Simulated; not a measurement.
V (bcc (W type), Im-3m) is relaxed with PBE in a plane-wave PAW code. What lattice parameters of the conventional cell result?

a = 2.997 Å.

Measured, for comparison: a (Å) 3.021 [static lattice; 0 K; as given in Daniel Mejia-Rodriguez, S. B. Trickey, Physical review. B. (2018), arXiv:1807.09216] against 2.997. The calculation is for a static lattice.

The PBE relaxation kept the symmetry of its start. The run is not spin-polarised.

Potentials: the earlier of the program's two PAW sets.
